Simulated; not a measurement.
Property card for Ba

Ba:
```xyz
1
Lattice="-2.4384 2.4384 2.4384 2.4384 -2.4384 2.4384 2.4384 2.4384 -2.4384" Properties=species:S:1:pos:R:3 pbc="T T T"
Ba     0.0000     0.0000     0.0000
```

Space group Im-3m (No. 229), bcc (W type); conventional cell a = 4.877 Å, b = 4.877 Å, c = 4.877 Å, α = 90.00°, β = 90.00°, γ = 90.00°.

Method: PBEsol (plane waves, PAW). Structure relaxed to zero pressure with the same functional. Other levels are named where they apply.

Cell and energy:

- Volume per atom = 57.99 Å³
- Density = 3.93 g/cm³

Electronic structure:

- Electronic character: metallic (no gap)
- Density of states at the Fermi level: 1.2 states/eV per atom (mean over ±0.08 eV)

Mechanics:

- Bulk modulus (Birch–Murnaghan fit) = 9.0 GPa
- Pressure derivative B′ = 3.1
- Elastic constants (relaxed ions, GPa) = C11 = 12.7, C12 = 7.5, C44 = 11.2
- Mechanical stability = stable (all eigenvalues of C positive)
- Hill bulk and shear moduli = 9.2 and 6.3 GPa
- Young's modulus = 15.4 GPa
- Poisson's ratio = 0.22
- Debye temperature from the elastic constants = 108 K

Measured values beside these (the calculation is for a static lattice, so differences also hold thermal and zero-point effects unless the basis says static lattice):

```tsv
quantity	measured	PBEsol	basis and source
a (Å)	4.995	4.877	static lattice; 0 K; as given in Gábor I. Csonka, John P. Perdew, Adrienn Ruzsinszky et al., Physical Review B (2009), arXiv:0903.4037
B₀ (GPa)	9.3	9.0	static lattice; 0 K; corrected for temperature and zero-point phonon effects; as given in H. Levämäki, M. P. J. Punkkinen, K. Kokko et al., Physical Review B (2014), arXiv:1402.3671
```

The PBEsol relaxation kept the symmetry of its start. As this level gives no gap, shear constants depend on the k-mesh and smearing (Fermi–Dirac, 0.1 eV here). Spin–orbit coupling is left out wherever it is not named.

Potentials: the later of the program's two PAW sets.
